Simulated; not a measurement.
We consider fcc Ir, described by PBEsol (PAW).

Settings: plane-wave cutoff 520 eV, 24×24×24 k mesh, Fermi–Dirac smearing 0.05 eV, no spin polarisation, scalar-relativistic PAW data made under PBE.

A third-order Birch–Murnaghan fit to the energies gives V0 = 14.049 Å³/atom, B0 = 386 GPa, B′ = 5.0.

```json
[
 {"V (Å³/atom)": "13.207", "P (GPa)": "27.89"},
 {"V (Å³/atom)": "13.488", "P (GPa)": "17.45"},
 {"V (Å³/atom)": "13.769", "P (GPa)": "[?]"},
 {"V (Å³/atom)": "14.050", "P (GPa)": "-0.02"},
 {"V (Å³/atom)": "14.331", "P (GPa)": "[?]"},
 {"V (Å³/atom)": "14.612", "P (GPa)": "-13.75"},
 {"V (Å³/atom)": "14.893", "P (GPa)": "-19.45"}
]
```

Estimate the withheld pressures from this fit; the answers are the runs' own values.


- 13.769, P (GPa): 8.19
- 14.331, P (GPa): -7.30

The formula P = (3/2) B0 (x^(7/3) − x^(5/3)) [1 + (3/4)(B′ − 4)(x^(2/3) − 1)] with x = V0/V meets the computed pressures within 0.05 GPa when these rounded values are put in.

Measured, for comparison: bulk modulus 365 GPa (corrected for temperature and zero-point phonon effects; as tabulated in Levämäki et al. (2014), arXiv:1402.3671); equilibrium volume per atom 14.06 Å³/atom (static lattice: zero-point anharmonic expansion removed; as tabulated in Mejia-Rodriguez and Trickey (2018), arXiv:1807.09216). Computed less measured: bulk modulus +6 %, equilibrium volume per atom -0.1 %.

Spin–orbit coupling is not included.
